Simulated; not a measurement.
In r²SCAN (plane waves, PAW), KTaO$_{3}$ in the cubic perovskite structure (Pm-3m) relaxes to a = 3.990 Å. K has 12 nearest neighbours from 2.82 Å (cuboctahedral); Ta has 6 nearest neighbours from 2.00 Å (octahedral). Against the elements it lies at -2.90 eV/atom, with no fitted shifts.

The Kohn–Sham gap is 2.63 eV (indirect). The valence maximum lies at R and the conduction minimum at Γ. The screened hybrid HSE06 puts the gap at 3.57 eV. Gap from r²SCAN with spin–orbit coupling: 2.48 eV.

An equation-of-state fit gives a bulk modulus of 209 GPa. The relaxed-ion elastic constants in GPa are C11 = 462, C12 = 82.8, C44 = 108. The elastic constants imply a Debye temperature near 621 K. Perturbation theory gives ε∞ = 4.91. Born charges are K +1.13, Ta +8.56, O -3.23 e. The phonon dispersion is unstable, down to 38i cm⁻¹. Without the LO–TO term the highest mode at Γ lies at 531 cm⁻¹. Bader charges are K +0.84, Ta +3.04, O -1.29 e.

Measured, for comparison: gap (eV) 3.64 [indirect; temperature not stated; as given in Burak Himmetoglu, Anderson Janotti, Journal of Physics Condensed Matter (2016), arXiv:1601.06205] against 2.63 (2.48 with spin–orbit coupling); HSE06 3.57; B₀ (GPa) 220 [temperature not stated; as given in S. Tinte, M. G. Stachiotti, C. O. Rodriguez et al., Physical review. B, Condensed matter (1998), arXiv:cond-mat/9809379] against 209; ε∞ 4.59 [room temperature; 300 K; as given in Yoshimasa Fujii, Tunetaro Sakudo, Journal of the Physical Society of Japan (1976), doi:10.1143/jpsj.41.888] against 4.91. The calculation is for a static lattice.

Symmetry was held in the r²SCAN relaxation; phonons show weakly imaginary modes. The run is not spin-polarised. The references are the lowest solids computed at this level, not always the standard phases (solids in place of the gases). Scalar-relativistic: spin–orbit coupling is off unless named, which matters more the heavier the elements.

Potentials: the later of the program's two PAW sets.
